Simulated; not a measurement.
A calculation on zinc-blende GaAs returned lattice constant a 5.603 Å, bulk modulus 74.8 GPa, cohesive energy 3.86 eV/atom, formation enthalpy -0.274 eV/atom.

For reference: lattice constant a 5.64 Å (measured, static lattice: zero-point anharmonic expansion removed; as tabulated in Mejia-Rodriguez and Trickey (2018), arXiv:1807.09216); bulk modulus 76.7 GPa (measured, 0 K value with the zero-point phonon effect removed; as tabulated in Mejia-Rodriguez and Trickey (2018), arXiv:1807.09216); cohesive energy 3.34 eV/atom (measured, static lattice: zero-point vibration energy added, our sources range from 3.34 to 3.39; as tabulated in Mejia-Rodriguez and Trickey (2018), arXiv:1807.09216); formation enthalpy -0.37 eV/atom (measured, 298 K, not corrected to a static lattice, our sources range from -0.384 to -0.368; as tabulated in Zhang et al. (2018), doi:10.1038/s41524-018-0065-z).

Task: Which level of theory produced these numbers?
A) PBE-D4
B) PBEsol-D3(BJ)
C) PBEsol
D) r²SCAN0

Result: B, PBEsol-D3(BJ)

The others give: PBE-D4 5.661 Å, 69.7 GPa, 3.56 eV/atom, -0.303 eV/atom; PBEsol 5.659 Å, 69.2 GPa, 3.56 eV/atom, -0.317 eV/atom; r²SCAN0 5.638 Å, 79.6 GPa, 3.24 eV/atom, -0.522 eV/atom.

Unless a cell is named, each level is at its own relaxed cell (PBE-D4 22.68, PBEsol 22.65, PBEsol-D3(BJ) 21.99, r²SCAN0 22.41 Å³/atom).

The program's density-functional and Hartree–Fock values are scalar-relativistic unless marked +SOC, with PAW data made under PBE.
